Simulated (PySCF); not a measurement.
# PBE/STO-6G run of CH3Cl (chloromethane)

Aim: the energy change on altering one bond length of CH3Cl (chloromethane) at PBE/STO-6G, from 2 runs. The job is set up through a Python script.

Program for the calculation: PySCF 2.14.0.

8 further runs of the same task are left out: 8 set aside as unsound or not needed.

### Step 1. The structure to begin with

CH3Cl has 5 atoms, charge 0, and is taken as a singlet. As SMILES, `CCl`. Geometry: relaxed at PBE0-D4/def2-TZVP.

Bond lengths: C1–Cl2 1.773 Å, C1–H3 1.087 Å, C1–H4 1.088 Å, C1–H5 1.088 Å. Angles: Cl2–C1–H3 108.7°, Cl2–C1–H4 108.7°, Cl2–C1–H5 108.6°, H3–C1–H4 110.3°, H3–C1–H5 110.3°, H4–C1–H5 110.3°.

### Step 2. The energy at PBE/STO-6G

Contents of input.py:

```python
from pyscf import gto, dft

mol = gto.M(
    atom='''
C     -0.228468     0.018897     0.096943
Cl     2.776764    -0.549532    -1.270841
H     -0.538194    -1.351910     1.596252
H     -1.662959    -0.183492    -1.360792
H     -0.252845     1.926954     0.860014
''',
    verbose=4,
    max_memory=1860,
    spin=0,
    unit='bohr',
    basis='sto-6g',
)

ks = dft.RKS(mol)
ks.xc = 'pbe'
ks.conv_tol = 1e-10
ks.grids.level = 5
ks.kernel()
if not ks.converged:
    ks = ks.newton().run(ks.mo_coeff, ks.mo_occ)

etot = ks.e_tot
print('Final energy', etot)
```

Command:

```sh
$ OMP_NUM_THREADS=1 python input.py
```

What it wrote:

```text
PySCF version 2.14.0

[INPUT] num. atoms = 5
[INPUT] num. electrons = 26
[INPUT] charge = 0
[INPUT] spin (= nelec alpha-beta = 2S) = 0
[INPUT] symmetry False subgroup None
[INPUT] Mole.unit = bohr
[INPUT] Symbol           X                Y                Z      unit          X                Y                Z       unit  Magmom
[INPUT]  1 C     -0.120900059024   0.009999861755   0.051300026358 AA   -0.228468000000   0.018897000000   0.096943000000 Bohr   0.0
[INPUT]  2 Cl     1.469400228903  -0.290799811071  -0.672500095903 AA    2.776764000000  -0.549532000000  -1.270841000000 Bohr   0.0
[INPUT]  3 H     -0.284799999854  -0.715399963215   0.844700181285 AA   -0.538194000000  -1.351910000000   1.596252000000 Bohr   0.0
[INPUT]  4 H     -0.880000005494  -0.097099784786  -0.720100115202 AA   -1.662959000000  -0.183492000000  -1.360792000000 Bohr   0.0
[INPUT]  5 H     -0.133799811895   1.019700143291   0.455099809872 AA   -0.252845000000   1.926954000000   0.860014000000 Bohr   0.0

nuclear repulsion = 51.5382813133539
number of shells = 11
number of NR pGTOs = 102
number of NR cGTOs = 17
basis = sto-6g
ecp = {}

******** <class 'pyscf.dft.rks.RKS'> ********
method = RKS
initial guess = minao
damping factor = 0
level_shift factor = 0
DIIS = <class 'pyscf.scf.diis.CDIIS'>
diis_start_cycle = 1
diis_space = 8
diis_damp = 0
SCF conv_tol = 1e-10
SCF conv_tol_grad = None
SCF max_cycles = 50
direct_scf = True
direct_scf_tol = 1e-13
XC library pyscf.dft.libxc version 7.0.0
    S. Lehtola, C. Steigemann, M. J.T. Oliveira, and M. A.L. Marques.,  SoftwareX 7, 1–5 (2018)
XC functionals = pbe
    J. P. Perdew, K. Burke, and M. Ernzerhof.,  Phys. Rev. Lett. 77, 3865 (1996)
    J. P. Perdew, K. Burke, and M. Ernzerhof.,  Phys. Rev. Lett. 78, 1396 (1997)
    J. P. Perdew, K. Burke, and M. Ernzerhof.,  Phys. Rev. Lett. 77, 3865 (1996)
    J. P. Perdew, K. Burke, and M. Ernzerhof.,  Phys. Rev. Lett. 78, 1396 (1997)
radial grids:
    Treutler-Ahlrichs [JCP 102, 346 (1995); DOI:10.1063/1.469408] (M4) radial grids

becke partition: Becke, JCP 88, 2547 (1988); DOI:10.1063/1.454033
pruning grids: <function nwchem_prune>
grids dens level: 5
symmetrized grids: False
atomic radii adjust function: <function treutler_atomic_radii_adjust>
small_rho_cutoff = 0
Set gradient conv threshold to 1e-05
Initial guess from minao.
tot grids = 156648
init E= -497.940011587207
  HOMO = -0.323694808924718  LUMO = 0.0401428200753169  gap/eV = 9.90053
cycle= 1 E= -498.154502616165  delta_E= -0.214  |g|= 0.162  |ddm|= 2.49
  HOMO = -0.155798451030542  LUMO = 0.106016006601162  gap/eV = 7.12433
cycle= 2 E= -498.153729381579  delta_E= 0.000773  |g|= 0.197  |ddm|= 0.743
  HOMO = -0.182615486938314  LUMO = 0.117486703608618  gap/eV = 8.16620
cycle= 3 E= -498.169028272787  delta_E= -0.0153  |g|= 0.0322  |ddm|= 0.359
  HOMO = -0.18976571511659  LUMO = 0.109079582249936  gap/eV = 8.13199
cycle= 4 E= -498.169377693617  delta_E= -0.000349  |g|= 0.000556  |ddm|= 0.0493
  HOMO = -0.189677560182385  LUMO = 0.109100299826248  gap/eV = 8.13016
cycle= 5 E= -498.169377857042  delta_E= -1.63e-07  |g|= 8.25e-05  |ddm|= 0.00137
  HOMO = -0.189705639869988  LUMO = 0.109074355800603  gap/eV = 8.13022
cycle= 6 E= -498.169377860835  delta_E= -3.79e-09  |g|= 4e-06  |ddm|= 0.000174
  HOMO = -0.189705430732699  LUMO = 0.109074789814948  gap/eV = 8.13022
cycle= 7 E= -498.169377860844  delta_E= -8.87e-12  |g|= 1.74e-07  |ddm|= 1.19e-05
  HOMO = -0.189705512985379  LUMO = 0.109074735364266  gap/eV = 8.13022
Extra cycle  E= -498.169377860844  delta_E= -2.27e-13  |g|= 5.03e-08  |ddm|= 5.35e-07
converged SCF energy = -498.169377860844
Final energy -498.169377860844
```

Wall time 4.2 s (1 thread of Arm Neoverse N1, shared host); peak memory 0.19 GiB.

### Step 3. The distorted shape at the same level

Contents of geometry.xyz:

```xyz
5
CH3Cl
C      0.010218     0.590311    -0.583410
Cl     1.600518     0.289511    -1.307210
H     -0.284800    -0.715400     0.844700
H     -0.748882     0.483211    -1.354810
H     -0.002682     1.600011    -0.179610
```

Contents of input.py:

```python
from pyscf import gto, dft

molecule = gto.Mole()
molecule.atom = 'geometry.xyz'
molecule.basis = 'sto-6g'
molecule.charge = 0
molecule.spin = 0
molecule.verbose = 3
molecule.max_memory = 1860
molecule.build()

calc0 = dft.RKS(molecule)
calc0.xc = 'pbe'
calc0.conv_tol = 1e-10
calc0.grids.level = 5
calc0.kernel()
if not calc0.converged:
    calc0 = calc0.newton().run(calc0.mo_coeff, calc0.mo_occ)

e_tot = calc0.e_tot
print('E = %.10f Eh' % e_tot)
```

Command:

```sh
$ OMP_NUM_THREADS=1 python input.py
```

What it wrote:

```text
converged SCF energy = -498.016576188096
E = -498.0165761881 Eh
```

Wall time 5.4 s (1 thread of Arm Neoverse N1, shared host); peak memory 0.19 GiB.

### Step 4. What came out

At PBE/STO-6G:

| quantity | value |
| --- | --- |
| first shape: total energy | -498.16938 Eh |
| first shape: dipole moment | 2.01 D |
| first shape: HOMO energy | -5.16 eV |
| first shape: LUMO energy | 2.97 eV |
| first shape: HOMO–LUMO gap | 8.13 eV |
| distorted shape: total energy | -498.01658 Eh |
| distorted shape: dipole moment | 1.60 D |
| distorted shape: HOMO energy | -4.76 eV |
| distorted shape: LUMO energy | -0.61 eV |
| distorted shape: HOMO–LUMO gap | 4.16 eV |
| energy change with the C1–H3 bond stretched from 1.087 to 1.957 Å | 4.158 eV |

**Reading.** With the C1–H3 bond stretched from 1.087 to 1.957 Å the energy rises by 4.16 eV (96 kcal/mol). The first shape isn't relaxed at this level, so the change isn't measured from a minimum. A restricted reference can't describe the breaking bond well at this length. The minimal basis adds a large error of its own. Mulliken charges (first shape) run from -0.24 on C1 to +0.12 on H3; they depend strongly on the basis. Mulliken charges (distorted shape) run from -0.15 on C1 to +0.12 on H4; they depend strongly on the basis.
